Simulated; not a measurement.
# SiH4 (singlet): one geometry, many settings at distance Si1–H5 = 1.360 Å

What do other methods and options give for SiH4 (singlet) at this geometry, and how long do they take?

The runs use an electronic-structure code, Gaussian basis; the settings change from run to run.

18 further runs of the same task are left out: 2 for a mislabelled method, 12 that didn't finish, 4 set aside as unsound or not needed.

### Step 1. What is computed

The geometry derives from a PBE0/def2-TZVP stationary point (not a proven minimum). One bond is set to the value named and the two fragments are kept rigid.

5 atoms, charge 0, spin multiplicity 1.

Atoms are counted from 1 here; the program's logs count them from 0.

Bond lengths: Si1–H2 1.485 Å, Si1–H3 1.485 Å, Si1–H4 1.485 Å, Si1–H5 1.360 Å. Angles: H2–Si1–H3 109.5°, H2–Si1–H4 109.5°, H2–Si1–H5 109.5°, H3–Si1–H4 109.5°, H3–Si1–H5 109.5°, H4–Si1–H5 109.5°.

### Step 2. CCSD/def2-SVPD

Contents of in.yaml:

```yaml
crystal:
  periodic: [false, false, false]
  atoms:
    - {symbol: Si, position_ang: [0.002261, -0.002265, -0.002247]}
    - {symbol: H, position_ang: [0.858111, 0.856479, 0.854585]}
    - {symbol: H, position_ang: [-0.857288, -0.856692, 0.855197]}
    - {symbol: H, position_ang: [-0.852470, 0.853270, -0.863394]}
    - {symbol: H, position_ang: [0.788638, -0.789944, -0.783767]}
basis:
  gaussian: {orbitals: def2-SVPD, fitting: {mean_field: def2-universal-jkfit}}
magnetization: {spin_polarized: true, initial_magnetization: 0}
hamiltonian: {xc: {name: PBE0}, pseudopotentials: {relativity: scalar}}
correlation: {method: ccsd, electrons: outside_noble_gas}
scf: {omitted_lower_state_checks: [cluster_reference]}
```

Run with:

```sh
$ dft run in.yaml --threads 1 --pin off --events-out ev --progress --plain --max-ram 2393MiB
```

Log:

```text
Functional definition: PBE0
  name "PBE0"
  cite "Adamo & Barone, J. Chem. Phys. 110, 6158 (1999) doi:10.1063/1.478522"
  cite "Perdew, Burke & Ernzerhof, Phys. Rev. Lett. 77, 3865 (1996) doi:10.1103/PhysRevLett.77.3865"
  parent pbe
  parameter a = 0.25
  parameter kappa = 0.804
  parameter beta = 0.06672455060314922
  exchange = (1 - a)*pbe_x(kappa = kappa, mu = beta*pi^2/3) + a*exact_x
  correlation = pbe_c(beta = beta)
these checks for a lower state are left out or cut short: cluster_reference
200 factors; integrals over basis functions are off by at most 3.6e-1 eV
mean field evaluation 1: about -7950.7585 eV, gradient 4.8e0 eV
mean field evaluation 2: about -7950.7581 eV, gradient 4.8e0 eV
mean field evaluation 4: about -7950.9422 eV, gradient 4.4e-1 eV
mean field evaluation 8: about -7950.9434 eV, gradient 3.5e-4 eV
mean field -7950.94344613 eV, -292.1917823023 hartree, gradient 1.7e-6 eV, S^2 0.000000; 0 other end points of the search recorded, 0 dependent functions left out
5 core orbitals not correlated: weight in the atoms' cores, before any rotation towards them, 1.000 or more for the frozen orbitals, at most 0.000 for the correlated occupied ones
reference -7937.19175026 eV, -291.6864168002 hartree; 4, 4 occupied and 47, 47 virtual orbitals, 200 factors
second order -3.41390969 eV of doubles, -0.12638613 eV of singles
cycle   1  -4.11263635 eV  change   -5.8e-1 eV  update   4.9e-2
cycle   2  -4.29717716 eV  change   -1.8e-1 eV  update   1.4e-2
cycle   3  -4.30343583 eV  change   -6.3e-3 eV  update   2.5e-3
cycle   4  -4.30365620 eV  change   -2.2e-4 eV  update   7.8e-4
cycle   5  -4.30348813 eV  change    1.7e-4 eV  update   2.4e-4
cycle   6  -4.30341976 eV  change    6.8e-5 eV  update   6.7e-5
cycle   7  -4.30342346 eV  change   -3.7e-6 eV  update   1.6e-5
cycle   8  -4.30342488 eV  change   -1.4e-6 eV  update   3.2e-6
Total energy: -7941.49517514 eV, -291.8445647477 hartree
Relativity: scalar
Checks for a lower state left out: cluster_reference
```

Wall time 0.81 s (1 thread of Intel Xeon 6975P-C, shared host).

From the report: ⟨S²⟩ of the determinant 0.000 (pure singlet: 0.00); correlation -4.3034 eV; T1 0.014; largest double amplitude 0.02. The orbitals are Kohn-Sham ones, so correlation energy and T1 don't compare with those on Hartree-Fock orbitals.

### Step 3. BCCD(T) on RHF/cc-pVDZ

Contents of in.yaml:

```yaml
crystal:
  periodic: [false, false, false]
  atoms:
    - {symbol: Si, position_ang: [0.002261, -0.002265, -0.002247]}
    - {symbol: H, position_ang: [0.858111, 0.856479, 0.854585]}
    - {symbol: H, position_ang: [-0.857288, -0.856692, 0.855197]}
    - {symbol: H, position_ang: [-0.852470, 0.853270, -0.863394]}
    - {symbol: H, position_ang: [0.788638, -0.789944, -0.783767]}
basis:
  gaussian: {orbitals: cc-pVDZ}
magnetization: {spin_polarized: false}
correlation: {method: bccd_t, electrons: valence}
```

The command is unchanged.

Log:

```text
Functional definition: HF
  name "HF"
  cite "Fock, Z. Phys. 61, 126 (1930) doi:10.1007/BF01340294"
  parent pbe
  exchange = exact_x
  correlation = 0
353 factors; integrals over basis functions are off by at most 1.0e-3 eV
mean field evaluation 1: about -7924.3817 eV, gradient 9.6e0 eV
mean field evaluation 2: about -7924.3830 eV, gradient 9.6e0 eV
mean field evaluation 4: about -7924.9398 eV, gradient 3.2e-1 eV
mean field evaluation 8: about -7924.9405 eV, gradient 1.5e-5 eV
mean field evaluation 16: about -7924.9405 eV, gradient 2.1e-6 eV
mean field -7924.94048241 eV, -291.2361910110 hartree, gradient 2.1e-6 eV, S^2 0.000000; 0 other end points of the search recorded, 0 dependent functions left out
5 core orbitals not correlated: weight in the atoms' cores, before any rotation towards them, 1.000 or more for the frozen orbitals, at most 0.000 for the correlated occupied ones
reference -7924.94048241 eV, -291.2361910110 hartree; 4, 4 occupied and 29, 29 virtual orbitals, 353 factors
second order -3.16865077 eV of doubles, -0.00000000 eV of singles
cycle   1  -3.79723265 eV  change   -6.3e-1 eV  update   5.4e-2
cycle   2  -4.00617712 eV  change   -2.1e-1 eV  update   1.8e-2
cycle   3  -4.00730249 eV  change   -1.1e-3 eV  update   4.0e-3
cycle   4  -4.00572118 eV  change    1.6e-3 eV  update   1.1e-3
cycle   5  -4.00539213 eV  change    3.3e-4 eV  update   2.9e-4
cycle   6  -4.00531503 eV  change    7.7e-5 eV  update   5.0e-5
cycle   7  -4.00533578 eV  change   -2.1e-5 eV  update   9.6e-6
cycle   8  -4.00533509 eV  change    6.9e-7 eV  update   2.0e-6
perturbative correction -0.06722899 eV, -0.0024706196 hartree
Total energy: -7929.01304648 eV, -291.3858549801 hartree
```

Run time: 0.24 s. Hardware: 1 thread of Intel Xeon 6975P-C, shared host.

From the report: correlation -4.0726 eV; largest double amplitude 0.03.

### Step 4. MRCISD+Q(6,7)/STO-3G

in.yaml, as its differences from that of step 3:

```diff
@@ -9,4 +9,5 @@
 basis:
-  gaussian: {orbitals: cc-pVDZ}
-magnetization: {spin_polarized: false}
-correlation: {method: bccd_t, electrons: valence}
+  gaussian: {orbitals: STO-3G}
+hamiltonian: {pseudopotentials: {relativity: scalar}}
+correlation: {method: fic_mrcisd_q, electrons: outside_noble_gas, active_space: {window: {electrons: 6, orbitals: 7}}}
+accuracy: high
```

Same command.

Log:

```text
Functional definition: HF
  name "HF"
  cite "Fock, Z. Phys. 61, 126 (1930) doi:10.1007/BF01340294"
  parent pbe
  exchange = exact_x
  correlation = 0
201 factors; integrals over basis functions are off by at most 9.3e-9 eV
mean field evaluation 1: about -7846.8235 eV, gradient 6.2e0 eV
mean field evaluation 2: about -7846.8145 eV, gradient 6.1e0 eV
mean field evaluation 4: about -7846.9857 eV, gradient 1.9e-1 eV
mean field evaluation 8: about -7846.9857 eV, gradient 9.7e-6 eV
mean field -7846.98573500 eV, -288.3714068832 hartree, gradient 1.6e-8 eV, S^2 0.000000; 0 other end points of the search recorded, 0 dependent functions left out
reference -7846.98573500 eV, -288.3714068832 hartree; 9, 9 occupied and 4, 4 virtual orbitals, 201 factors
state -7848.41174691 eV, -288.4238118545 hartree
contracted CI cycle   1: correlation 0.00000000 eV, 0.0000000000 hartree, residual 4.18e0 eV
contracted CI cycle   2: correlation -0.40903311 eV, -0.0150316895 hartree, residual 8.45e-1 eV
contracted CI cycle   3: correlation -0.42393340 eV, -0.0155792650 hartree, residual 1.08e-1 eV
contracted CI cycle   4: correlation -0.42415587 eV, -0.0155874407 hartree, residual 1.47e-2 eV
contracted CI cycle   5: correlation -0.42415984 eV, -0.0155875867 hartree, residual 1.91e-3 eV
contracted CI cycle   6: correlation -0.42415991 eV, -0.0155875893 hartree, residual 2.88e-4 eV
contracted CI cycle   7: correlation -0.42415991 eV, -0.0155875893 hartree, residual 4.61e-5 eV
contracted CI cycle   8: correlation -0.42415991 eV, -0.0155875893 hartree, residual 5.07e-6 eV
state -7848.41174691 eV, -288.4238118545 hartree; corrected -7848.84035976 eV, -288.4395630860 hartree
Total energy: -7848.84035976 eV, -288.4395630860 hartree
Relativity: scalar
```

Wall time 1.1 s (1 thread of Intel Xeon 6975P-C, shared host).

From the report: 625 determinants; active occupations 1.98, 1.97, 1.97, 0.03, 0.02, 0.02, 0.00.

### Step 5. BCCD on RHF/cc-pVDZ

in.yaml, as its differences from that of step 4:

```diff
@@ -9,5 +9,5 @@
 basis:
-  gaussian: {orbitals: STO-3G}
-hamiltonian: {pseudopotentials: {relativity: scalar}}
-correlation: {method: fic_mrcisd_q, electrons: outside_noble_gas, active_space: {window: {electrons: 6, orbitals: 7}}}
-accuracy: high
+  gaussian: {orbitals: cc-pVDZ}
+magnetization: {spin_polarized: false}
+correlation: {method: bccd, electrons: valence, diis_vectors: 4}
+output: {forces: true}
```

Same command.

Log:

```text
Functional definition: HF
  name "HF"
  cite "Fock, Z. Phys. 61, 126 (1930) doi:10.1007/BF01340294"
  parent pbe
  exchange = exact_x
  correlation = 0
353 factors; integrals over basis functions are off by at most 1.0e-3 eV
mean field evaluation 1: about -7924.3817 eV, gradient 9.6e0 eV
mean field evaluation 2: about -7924.3830 eV, gradient 9.6e0 eV
mean field evaluation 4: about -7924.9398 eV, gradient 3.2e-1 eV
mean field evaluation 8: about -7924.9405 eV, gradient 1.5e-5 eV
mean field evaluation 16: about -7924.9405 eV, gradient 2.1e-6 eV
mean field -7924.94048241 eV, -291.2361910110 hartree, gradient 2.1e-6 eV, S^2 0.000000; 0 other end points of the search recorded, 0 dependent functions left out
5 core orbitals not correlated: weight in the atoms' cores, before any rotation towards them, 1.000 or more for the frozen orbitals, at most 0.000 for the correlated occupied ones
reference -7924.94048241 eV, -291.2361910110 hartree; 4, 4 occupied and 29, 29 virtual orbitals, 353 factors
second order -3.16865077 eV of doubles, -0.00000000 eV of singles
cycle   1  -3.79723266 eV  change   -6.3e-1 eV  update   5.4e-2
cycle   2  -4.00617714 eV  change   -2.1e-1 eV  update   1.8e-2
cycle   3  -4.00730252 eV  change   -1.1e-3 eV  update   4.0e-3
cycle   4  -4.00572120 eV  change    1.6e-3 eV  update   1.1e-3
cycle   5  -4.00539212 eV  change    3.3e-4 eV  update   2.9e-4
cycle   6  -4.00533548 eV  change    5.7e-5 eV  update   5.0e-5
cycle   7  -4.00533658 eV  change   -1.1e-6 eV  update   1.4e-5
cycle   8  -4.00533617 eV  change    4.1e-7 eV  update   2.2e-6
the calculation of the forces begins
Total energy: -7928.94581858 eV, -291.3833844004 hartree
Atom 0 at     0.002261    -0.002265    -0.002247 Å, force    -1.688190     1.690987     1.677763 eV/Å
Atom 1 at     0.858111     0.856479     0.854585 Å, force     0.040158     0.084995     0.084681 eV/Å
Atom 2 at    -0.857288    -0.856692     0.855197 Å, force    -0.085018    -0.040019     0.084727 eV/Å
Atom 3 at    -0.852470     0.853270    -0.863394 Å, force    -0.084665     0.084761    -0.040682 eV/Å
Atom 4 at     0.788638    -0.789944    -0.783767 Å, force     1.817715    -1.820725    -1.806488 eV/Å
Dipole moment:     0.018618    -0.018649    -0.018503 e Å
```

It took 0.42 s on 1 thread of Intel Xeon 6975P-C, shared host.

From the report: correlation -4.0053 eV; largest double amplitude 0.03.

### Step 6. CCSDT/cc-pVDZ

in.yaml, as its differences from that of step 5:

```diff
@@ -10,4 +10,5 @@
   gaussian: {orbitals: cc-pVDZ}
-magnetization: {spin_polarized: false}
-correlation: {method: bccd, electrons: valence, diis_vectors: 4}
-output: {forces: true}
+magnetization: {spin_polarized: true, initial_magnetization: 0}
+hamiltonian: {xc: {name: B3LYP}, pseudopotentials: {relativity: scalar}}
+correlation: {method: ccsdt, electrons: outside_noble_gas, diis_vectors: 4}
+scf: {lower_state_search: full}
```

Same command.

Log:

```text
Functional definition: B3LYP
  name "B3LYP"
  cite "Stephens, Devlin, Chabalowski & Frisch, J. Phys. Chem. 98, 11623 (1994) doi:10.1021/j100096a001"
  cite "Becke, Phys. Rev. A 38, 3098 (1988) doi:10.1103/PhysRevA.38.3098"
  cite "Lee, Yang & Parr, Phys. Rev. B 37, 785 (1988) doi:10.1103/PhysRevB.37.785"
  cite "Vosko, Wilk & Nusair, Can. J. Phys. 58, 1200 (1980) doi:10.1139/p80-159"
  parameter a0 = 0.2
  parameter ax = 0.72
  parameter ac = 0.81
  exchange = (1 - a0 - ax)*slater_x + ax*b88_x + a0*exact_x
  correlation = (1 - ac)*vwn_rpa_c + ac*lyp_c
714 factors; integrals over basis functions are off by at most 2.3e-7 eV
mean field evaluation 1: about -7957.1134 eV, gradient 6.1e0 eV
mean field evaluation 2: about -7957.1734 eV, gradient 5.9e0 eV
mean field evaluation 4: about -7957.4895 eV, gradient 5.4e-1 eV
mean field evaluation 8: about -7957.4919 eV, gradient 7.3e-4 eV
mean field -7957.49193045 eV, -292.4324346623 hartree, gradient 5.1e-6 eV, S^2 0.000000; 0 other end points of the search recorded, 0 dependent functions left out
5 core orbitals not correlated: weight in the atoms' cores, before any rotation towards them, 1.000 or more for the frozen orbitals, at most 0.000 for the correlated occupied ones
reference -7939.50626168 eV, -291.7714735260 hartree; 4, 4 occupied and 29, 29 virtual orbitals, 714 factors
second order -3.28325726 eV of doubles, -0.10128061 eV of singles
cycle   1  -3.95695147 eV  change   -5.7e-1 eV  update   5.3e-2
cycle   2  -4.21294181 eV  change   -2.6e-1 eV  update   1.9e-2
cycle   3  -4.22794213 eV  change   -1.5e-2 eV  update   4.9e-3
cycle   4  -4.23091197 eV  change   -3.0e-3 eV  update   2.0e-3
cycle   5  -4.23067640 eV  change    2.4e-4 eV  update   5.1e-4
cycle   6  -4.23024594 eV  change    4.3e-4 eV  update   1.3e-4
cycle   7  -4.23033473 eV  change   -8.9e-5 eV  update   3.6e-5
cycle   8  -4.23037550 eV  change   -4.1e-5 eV  update   1.3e-5
cycle   9  -4.23039635 eV  change   -2.1e-5 eV  update   3.3e-6
cycle  10  -4.23039621 eV  change    1.4e-7 eV  update   9.5e-7
Total energy: -7943.73665789 eV, -291.9269377193 hartree
Relativity: scalar
```

Run time: 1.9 s. Hardware: 1 thread of Intel Xeon 6975P-C, shared host.

From the report: ⟨S²⟩ of the determinant 0.000 (pure singlet: 0.00); correlation -4.2304 eV; T1 0.012; largest double amplitude 0.03. The orbitals are Kohn-Sham ones, so correlation energy and T1 don't compare with those on Hartree-Fock orbitals.

(Continued in part 2 of 2.)
